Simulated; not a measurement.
Species: H2S, charge 0, singlet. H2S (SMILES S).
B3LYP-D3(BJ)/def2-TZVP minimum from the program:
```xyz
3

S      0.0018     0.0003     0.1031
H     -0.0075     0.9678    -0.8277
H     -0.0219    -0.9726    -0.8218
```
Charge 0, spin multiplicity 1.

Total energies in hartree. Open shells are spin-unrestricted; no spin-orbit coupling. Cores are frozen in correlated methods. No relativity. Where a partner has so few electrons that a lower coupled-cluster level is exact, that level stands in.

```csv
species,HF/cc-pV(T+d)Z,CCSD(T)/cc-pV(T+d)Z,HF/cc-pV(Q+d)Z,CCSD(T)/cc-pV(Q+d)Z,CCSD(T)/cc-pV(5+d)Z,CCSDT(Q)/cc-pV(5+d)Z
1: H2S (SMILES S),-398.71493,-398.93816,-398.71899,-398.95726,-398.96283,-398.96390
2: S (triplet),-397.50938,-397.65444,-397.51264,-397.66785,-397.67178,-397.67275
3: H (doublet),-0.49981,-0.49981,-0.49995,-0.49995,-0.49999,-0.49999
```

Q: Work out the enthalpy of formation at 298 K (by atomisation, with harmonic B3LYP-D3(BJ) thermal terms and the atoms' measured values of the G2/97 table; no spin-orbit terms) in kcal/mol: take Hartree-Fock from cc-pV(Q+d)Z, extrapolate the CCSD(T) correlation energy as X^-3 (X = 3, 4), and add CCSDT(Q) - CCSD(T) in cc-pV(5+d)Z. The further terms named in the bracket sum to +0.28312 hartree. 1 hartree = 627.51 kcal/mol.

A: 
Species 1: correlation (64·(-0.23827) - 27·(-0.22323))/37 = -0.24925; step -0.00107; E1 = -398.71899 + (-0.24925) + (-0.00107) = -398.96931
Species 2: correlation (64·(-0.15521) - 27·(-0.14506))/37 = -0.16262; step -0.00097; E2 = -397.51264 + (-0.16262) + (-0.00097) = -397.67623
Species 3: correlation (64·(0.00000) - 27·(0.00000))/37 = 0.00000; step +0.00000; E3 = -0.49995 + (0.00000) + (+0.00000) = -0.49995
+1·E1 -1·E2 -2·E3 +0.28312 = -0.01006 hartree = -6.3 kcal/mol. Measured: -4.9 kcal/mol, -20.5 kJ/mol (G2/97 table in ASE (Curtiss et al.)); atomic spin-orbit terms, which the calculations lack, would raise the computed values. The composite differs from it by -1.4 kcal/mol; core, relativistic and spin-orbit terms are not in it.
